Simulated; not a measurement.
We consider zinc-blende AlSb, described by BLYP (PAW).

Settings: plane-wave cutoff 520 eV, 10×10×10 k mesh, Fermi–Dirac smearing 0.01 eV, scalar-relativistic PAW data made under PBE.

The direct gap at Γ against volume; x = 100 ln(V/31.511 Å³). One gap is withheld.

```csv
V (Å³/atom),x,gap (eV)
29.620,-6.19,?
30.250,-4.08,1.188
30.880,-2.02,1.029
31.511,0.00,0.876
32.141,1.98,0.729
32.771,3.92,0.588
33.401,5.82,0.452
```

Q: Fit a straight line to the rows shown, give the volume deformation potential and predict the withheld gap.

A: Means of the 6 rows: x̄ = 0.937, ȳ = 0.8103 eV. Σ(x − x̄)(y − ȳ) = -5.1007 and Σ(x − x̄)² = 68.622, so the slope is -0.0743 eV per unit of x, and dE_g/d ln V = -7.4 eV. At x = -6.19: 0.8103 + (-0.0743) × (-6.19 − (0.937)) = 1.340 eV. The run gives 1.354 eV, 0.014 eV above the line, as the curve bends the same way over all rows.

Measured fundamental gap, which is not the direct gap at Γ fitted above: 1.73 eV (zero-point renormalisation of 35 meV (experimental, the table's column) added back here, indirect; inputs from Miglio et al. (2020), arXiv:2011.12765).

Spin–orbit coupling is not included; it would split the valence-band top at Γ and narrow the gap.
